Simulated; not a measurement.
# Al₂O (triplet): PBE, revPBE, r2SCAN, PBE0, B3LYP, wB97M-V over vertical spin and charge gaps, cc-pVTZ, part 2 of 3

Gaussian basis; cc-pVTZ, all electrons in the functionals. Earlier steps stand in the parts before.

### 12 r2SCAN, charge 1, doublet

The input, in.yaml:

```yaml
crystal:
  periodic: [false, false, false]
  atoms:
    - {symbol: Al, position_ang: [0.000000, 0.000000, 2.238600]}
    - {symbol: Al, position_ang: [0.000000, 0.000000, -0.316100]}
    - {symbol: O, position_ang: [0.000000, 0.000000, -1.922500]}
basis:
  gaussian: {orbitals: cc-pVTZ}
total_charge: 1
magnetization: {spin_polarized: true, initial_magnetization: 1}
hamiltonian: {xc: {name: r2SCAN}}
```

The run is started by

```bash
$ dft run in.yaml --threads 2 --pin off --events-out ev --progress --plain --max-ram 24576MiB --backend cuda --devices 0, --max-vram 18GiB
```

What it wrote, cut to the lines that bear on the results:

```text
Functional definition: r2SCAN
  name "r2SCAN"
  cite "Furness, Kaplan, Ning, Perdew & Sun, J. Phys. Chem. Lett. 11, 8208 (2020) doi:10.1021/acs.jpclett.0c02405"
  cite "Furness, Kaplan, Ning, Perdew & Sun, J. Phys. Chem. Lett. 11, 9248 (2020) doi:10.1021/acs.jpclett.0c03077"
  parent r2scan
[...]
713 factors; their error is unknown
[...]
mean field -15229.96525449 eV, -559.6908998612 hartree, gradient 1.4e-5 eV, S^2 0.778542; 7 other end points of the search recorded, 0 dependent functions left out
reference -15229.96527274 eV, -559.6909005320 hartree; 17, 16 occupied and 81, 82 virtual orbitals, 713 factors
Total energy: -15229.96527274 eV, -559.6909005320 hartree
```

Wall time 18 s (1 × H100 (card shared with other runs) with 2 threads of AMD EPYC 7R13, shared host); peak host memory 0.78 GiB.

From the report: ⟨S²⟩ of the determinant 0.779 (pure doublet: 0.75).

From charge 0, triplet: +709.9 kJ/mol.

### 13 r2SCAN, charge 1, quartet

in.yaml, as its differences from that of step 12:

```diff
@@ -9,3 +9,3 @@
 total_charge: 1
-magnetization: {spin_polarized: true, initial_magnetization: 1}
+magnetization: {spin_polarized: true, initial_magnetization: 3}
 hamiltonian: {xc: {name: r2SCAN}}
```

Same command.

What it wrote, cut to the lines that bear on the results:

```text
Functional definition: r2SCAN
  name "r2SCAN"
  cite "Furness, Kaplan, Ning, Perdew & Sun, J. Phys. Chem. Lett. 11, 8208 (2020) doi:10.1021/acs.jpclett.0c02405"
  cite "Furness, Kaplan, Ning, Perdew & Sun, J. Phys. Chem. Lett. 11, 9248 (2020) doi:10.1021/acs.jpclett.0c03077"
  parent r2scan
[...]
713 factors; their error is unknown
[...]
mean field -15228.33278113 eV, -559.6309075718 hartree, gradient 9.8e-6 eV, S^2 3.767167; 10 other end points of the search recorded, 0 dependent functions left out
reference -15228.33279896 eV, -559.6309082269 hartree; 18, 15 occupied and 80, 83 virtual orbitals, 713 factors
Total energy: -15228.33279896 eV, -559.6309082269 hartree
```

Run time: 18 s. Hardware: 1 × H100 (card shared with other runs) with 2 threads of AMD EPYC 7R13, shared host; peak host memory 0.8 GiB.

From the report: ⟨S²⟩ of the determinant 3.767 (pure quartet: 3.75).

From charge 0, triplet: +867.4 kJ/mol.

### 14 PBE0, charge 0, triplet

in.yaml, as its differences from that of step 13:

```diff
@@ -8,4 +8,4 @@
   gaussian: {orbitals: cc-pVTZ}
-total_charge: 1
-magnetization: {spin_polarized: true, initial_magnetization: 3}
-hamiltonian: {xc: {name: r2SCAN}}
+magnetization: {spin_polarized: true, initial_magnetization: 2}
+hamiltonian: {xc: {name: PBE0}}
+output: {forces: true, orbitals: {seedname: orbitals}}
```

The command is unchanged.

What it wrote, cut to the lines that bear on the results:

```text
Functional definition: PBE0
  name "PBE0"
  cite "Adamo & Barone, J. Chem. Phys. 110, 6158 (1999) doi:10.1063/1.478522"
  cite "Perdew, Burke & Ernzerhof, Phys. Rev. Lett. 77, 3865 (1996) doi:10.1103/PhysRevLett.77.3865"
  parent pbe
[...]
737 factors; their error is unknown
[...]
mean field -15231.21567894 eV, -559.7368521121 hartree, gradient 5.1e-5 eV, S^2 2.012571; 5 other end points of the search recorded, 0 dependent functions left out
[...]
reference -15231.21570671 eV, -559.7368531329 hartree; 18, 16 occupied and 80, 82 virtual orbitals, 737 factors
Total energy: -15231.21570671 eV, -559.7368531329 hartree
Atom 0 at     0.000000     0.000000     2.238600 Å, force    -0.000000    -0.000000     0.005871 eV/Å
Atom 1 at     0.000000     0.000000    -0.316100 Å, force     0.000000    -0.000000     0.285747 eV/Å
Atom 2 at     0.000000     0.000000    -1.922500 Å, force    -0.000000     0.000000    -0.291618 eV/Å
Dipole moment:     0.000000    -0.000000     1.285718 e Å
```

Run time: 9.5 s. Hardware: 1 × H100 (card shared with other runs) with 2 threads of AMD EPYC 7R13, shared host; peak host memory 0.79 GiB.

From the report: ⟨S²⟩ of the determinant 2.013 (pure triplet: 2.00).

### 15 PBE0, charge 0, singlet

in.yaml, as its differences from that of step 14:

```diff
@@ -8,4 +8,4 @@
   gaussian: {orbitals: cc-pVTZ}
-magnetization: {spin_polarized: true, initial_magnetization: 2}
+magnetization: {spin_polarized: true, initial_magnetization: 0}
 hamiltonian: {xc: {name: PBE0}}
-output: {forces: true, orbitals: {seedname: orbitals}}
+output: {orbitals: {seedname: orbitals}}
```

The run is started by

```bash
$ dft run in.yaml --threads 1 --pin off --events-out ev --progress --plain --max-ram 4096MiB --backend cpu
```

What it wrote, cut to the lines that bear on the results:

```text
Functional definition: PBE0
  name "PBE0"
  cite "Adamo & Barone, J. Chem. Phys. 110, 6158 (1999) doi:10.1063/1.478522"
  cite "Perdew, Burke & Ernzerhof, Phys. Rev. Lett. 77, 3865 (1996) doi:10.1103/PhysRevLett.77.3865"
  parent pbe
[...]
737 factors; their error is unknown
[...]
mean field -15232.12910471 eV, -559.7704198901 hartree, gradient 5.8e-6 eV, S^2 0.000000; 2 other end points of the search recorded, 0 dependent functions left out
reference -15232.12913016 eV, -559.7704208254 hartree; 17, 17 occupied and 81, 81 virtual orbitals, 737 factors
Total energy: -15232.12913016 eV, -559.7704208254 hartree
```

It took 7 s on 1 thread of AMD EPYC 7R13, shared host; peak memory 0.29 GiB.

From the report: ⟨S²⟩ of the determinant 0.000 (pure singlet: 0.00).

From charge 0, triplet: -88.1 kJ/mol.

The fields below are evaluated on a grid from the run's orbitals.

Frontier orbitals at PBE0/cc-pVTZ (alpha spin), with the share of their density that lies nearest to each atom:

```
orbital  energy (eV)                      lies on
 HOMO-1        -6.94            O3 84 %; Al2 15 %
   HOMO        -6.34  Al1 54 %; Al2 23 %; O3 23 %
   LUMO        -3.42           Al1 77 %; Al2 18 %
```

ELF in a plane through or near 3 of the atoms.

Ten even steps from '0' (0.00) to '9' (1.00):
```
0000000000000000000000000000
0000000000001110000012431000
0000000001112332000036775200
0000001112333454200168998610
0000001223333466411279999720
0000013344543478732379999951
0000135666641259863236999973
0000247887720018972001899984
0000358867715626961473499995
0000368815837745952775399996
0000368815837645952765399996
0000358877715626961573499995
0000247877721118972112899984
0000135666641259863236999973
0000013344543478732379999951
0000001223333566411279999720
0000001122333454200168998610
0000000001112332000036875200
0000000000001110000012331000
0000000000000000000000000000
```
The map spans 9.7 Å across and 5.2 Å up, centred on the molecule. Atoms in the plane (x, y in Å): Al1 (2.2, 0.0), Al2 (-0.3, 0.0), O3 (-1.9, 0.0).

On the surface of density 0.002 e/bohr³ the electrostatic potential runs from -2.93 V near O3 to 3.00 V near Al1.

### 16 PBE0, charge 0, quintet

in.yaml, as its differences from that of step 15:

```diff
@@ -8,3 +8,3 @@
   gaussian: {orbitals: cc-pVTZ}
-magnetization: {spin_polarized: true, initial_magnetization: 0}
+magnetization: {spin_polarized: true, initial_magnetization: 4}
 hamiltonian: {xc: {name: PBE0}}
```

The run is started by

```bash
$ dft run in.yaml --threads 2 --pin off --events-out ev --progress --plain --max-ram 24576MiB --backend cuda --devices 0, --max-vram 18GiB
```

What it wrote, cut to the lines that bear on the results:

```text
Functional definition: PBE0
  name "PBE0"
  cite "Adamo & Barone, J. Chem. Phys. 110, 6158 (1999) doi:10.1063/1.478522"
  cite "Perdew, Burke & Ernzerhof, Phys. Rev. Lett. 77, 3865 (1996) doi:10.1103/PhysRevLett.77.3865"
  parent pbe
[...]
737 factors; their error is unknown
[...]
mean field -15229.05198759 eV, -559.6573379219 hartree, gradient 5.0e-5 eV, S^2 6.010330; 4 other end points of the search recorded, 0 dependent functions left out
reference -15229.05201644 eV, -559.6573389819 hartree; 19, 15 occupied and 79, 83 virtual orbitals, 737 factors
Total energy: -15229.05201644 eV, -559.6573389819 hartree
```

Wall time 9.5 s (1 × H100 (card shared with other runs) with 2 threads of AMD EPYC 7R13, shared host); peak host memory 0.78 GiB.

From the report: ⟨S²⟩ of the determinant 6.010 (pure quintet: 6.00).

From charge 0, triplet: +208.8 kJ/mol.

### 17 PBE0, charge 1, doublet

in.yaml, as its differences from that of step 16:

```diff
@@ -8,3 +8,4 @@
   gaussian: {orbitals: cc-pVTZ}
-magnetization: {spin_polarized: true, initial_magnetization: 4}
+total_charge: 1
+magnetization: {spin_polarized: true, initial_magnetization: 1}
 hamiltonian: {xc: {name: PBE0}}
```

Same command.

What it wrote, cut to the lines that bear on the results:

```text
Functional definition: PBE0
  name "PBE0"
  cite "Adamo & Barone, J. Chem. Phys. 110, 6158 (1999) doi:10.1063/1.478522"
  cite "Perdew, Burke & Ernzerhof, Phys. Rev. Lett. 77, 3865 (1996) doi:10.1103/PhysRevLett.77.3865"
  parent pbe
[...]
737 factors; their error is unknown
[...]
mean field -15223.93006055 eV, -559.4691105749 hartree, gradient 8.0e-6 eV, S^2 0.787067; 3 other end points of the search recorded, 0 dependent functions left out
reference -15223.93009111 eV, -559.4691116977 hartree; 17, 16 occupied and 81, 82 virtual orbitals, 737 factors
Total energy: -15223.93009111 eV, -559.4691116977 hartree
```

Wall time 12 s (1 × H100 (card shared with other runs) with 2 threads of AMD EPYC 7R13, shared host); peak host memory 0.78 GiB.

From the report: ⟨S²⟩ of the determinant 0.787 (pure doublet: 0.75).

From charge 0, triplet: +703.0 kJ/mol.

### 18 PBE0, charge 1, quartet

in.yaml, as its differences from that of step 17:

```diff
@@ -9,3 +9,3 @@
 total_charge: 1
-magnetization: {spin_polarized: true, initial_magnetization: 1}
+magnetization: {spin_polarized: true, initial_magnetization: 3}
 hamiltonian: {xc: {name: PBE0}}
```

Same command.

What it wrote, cut to the lines that bear on the results:

```text
Functional definition: PBE0
  name "PBE0"
  cite "Adamo & Barone, J. Chem. Phys. 110, 6158 (1999) doi:10.1063/1.478522"
  cite "Perdew, Burke & Ernzerhof, Phys. Rev. Lett. 77, 3865 (1996) doi:10.1103/PhysRevLett.77.3865"
  parent pbe
[...]
737 factors; their error is unknown
[...]
mean field -15222.37607733 eV, -559.4120027447 hartree, gradient 3.3e-6 eV, S^2 3.761916; 5 other end points of the search recorded, 0 dependent functions left out
reference -15222.37610897 eV, -559.4120039075 hartree; 18, 15 occupied and 80, 83 virtual orbitals, 737 factors
Total energy: -15222.37610897 eV, -559.4120039075 hartree
```

Run time: 22 s. Hardware: 1 × H100 (card shared with other runs) with 2 threads of AMD EPYC 7R13, shared host; peak host memory 0.78 GiB.

From the report: ⟨S²⟩ of the determinant 3.762 (pure quartet: 3.75).

From charge 0, triplet: +852.9 kJ/mol.

### 19 B3LYP, charge 0, triplet

in.yaml, as its differences from that of step 18:

```diff
@@ -8,5 +8,3 @@
   gaussian: {orbitals: cc-pVTZ}
-total_charge: 1
-magnetization: {spin_polarized: true, initial_magnetization: 3}
-hamiltonian: {xc: {name: PBE0}}
-output: {orbitals: {seedname: orbitals}}
+magnetization: {spin_polarized: true, initial_magnetization: 2}
+hamiltonian: {xc: {name: B3LYP}}
```

Same command.

What it wrote, cut to the lines that bear on the results:

```text
Functional definition: B3LYP
  name "B3LYP"
  cite "Stephens, Devlin, Chabalowski & Frisch, J. Phys. Chem. 98, 11623 (1994) doi:10.1021/j100096a001"
  cite "Becke, Phys. Rev. A 38, 3098 (1988) doi:10.1103/PhysRevA.38.3098"
  cite "Lee, Yang & Parr, Phys. Rev. B 37, 785 (1988) doi:10.1103/PhysRevB.37.785"
  cite "Vosko, Wilk & Nusair, Can. J. Phys. 58, 1200 (1980) doi:10.1139/p80-159"
[...]
737 factors; their error is unknown
[...]
mean field -15240.70645453 eV, -560.0856316822 hartree, gradient 1.9e-5 eV, S^2 2.010480; 2 other end points of the search recorded, 0 dependent functions left out
reference -15240.70665719 eV, -560.0856391296 hartree; 18, 16 occupied and 80, 82 virtual orbitals, 737 factors
Total energy: -15240.70665719 eV, -560.0856391296 hartree
```

Wall time 6.5 s (1 × H100 (card shared with other runs) with 2 threads of AMD EPYC 7R13, shared host); peak host memory 0.78 GiB.

From the report: ⟨S²⟩ of the determinant 2.010 (pure triplet: 2.00).

### 20 B3LYP, charge 0, singlet

in.yaml, as its differences from that of step 19:

```diff
@@ -8,3 +8,3 @@
   gaussian: {orbitals: cc-pVTZ}
-magnetization: {spin_polarized: true, initial_magnetization: 2}
+magnetization: {spin_polarized: true, initial_magnetization: 0}
 hamiltonian: {xc: {name: B3LYP}}
```

The run is started by

```bash
$ dft run in.yaml --threads 1 --pin off --events-out ev --progress --plain --max-ram 4096MiB --backend cpu
```

What it wrote, cut to the lines that bear on the results:

```text
Functional definition: B3LYP
  name "B3LYP"
  cite "Stephens, Devlin, Chabalowski & Frisch, J. Phys. Chem. 98, 11623 (1994) doi:10.1021/j100096a001"
  cite "Becke, Phys. Rev. A 38, 3098 (1988) doi:10.1103/PhysRevA.38.3098"
  cite "Lee, Yang & Parr, Phys. Rev. B 37, 785 (1988) doi:10.1103/PhysRevB.37.785"
  cite "Vosko, Wilk & Nusair, Can. J. Phys. 58, 1200 (1980) doi:10.1139/p80-159"
[...]
737 factors; their error is unknown
[...]
mean field -15241.81353994 eV, -560.1263163207 hartree, gradient 8.9e-6 eV, S^2 0.000000; 2 other end points of the search recorded, 0 dependent functions left out
reference -15241.81374163 eV, -560.1263237325 hartree; 17, 17 occupied and 81, 81 virtual orbitals, 737 factors
Total energy: -15241.81374163 eV, -560.1263237325 hartree
```

It took 3.7 s on 1 thread of AMD EPYC 7R13, shared host.

From the report: ⟨S²⟩ of the determinant 0.000 (pure singlet: 0.00).

From charge 0, triplet: -106.8 kJ/mol.

### 21 B3LYP, charge 0, quintet

in.yaml, as its differences from that of step 20:

```diff
@@ -8,3 +8,3 @@
   gaussian: {orbitals: cc-pVTZ}
-magnetization: {spin_polarized: true, initial_magnetization: 0}
+magnetization: {spin_polarized: true, initial_magnetization: 4}
 hamiltonian: {xc: {name: B3LYP}}
```

The run is started by

```bash
$ dft run in.yaml --threads 2 --pin off --events-out ev --progress --plain --max-ram 24576MiB --backend cuda --devices 0, --max-vram 18GiB
```

What it wrote, cut to the lines that bear on the results:

```text
Functional definition: B3LYP
  name "B3LYP"
  cite "Stephens, Devlin, Chabalowski & Frisch, J. Phys. Chem. 98, 11623 (1994) doi:10.1021/j100096a001"
  cite "Becke, Phys. Rev. A 38, 3098 (1988) doi:10.1103/PhysRevA.38.3098"
  cite "Lee, Yang & Parr, Phys. Rev. B 37, 785 (1988) doi:10.1103/PhysRevB.37.785"
  cite "Vosko, Wilk & Nusair, Can. J. Phys. 58, 1200 (1980) doi:10.1139/p80-159"
[...]
737 factors; their error is unknown
[...]
mean field -15238.19861833 eV, -559.9934704015 hartree, gradient 1.5e-5 eV, S^2 6.007016; 4 other end points of the search recorded, 0 dependent functions left out
reference -15238.19881961 eV, -559.9934777985 hartree; 19, 15 occupied and 79, 83 virtual orbitals, 737 factors
Total energy: -15238.19881961 eV, -559.9934777985 hartree
```

It took 8 s on 1 × H100 (card shared with other runs) with 2 threads of AMD EPYC 7R13, shared host; peak host memory 0.79 GiB.

From the report: ⟨S²⟩ of the determinant 6.007 (pure quintet: 6.00).

From charge 0, triplet: +242.0 kJ/mol.

[end of part 2 of 3]
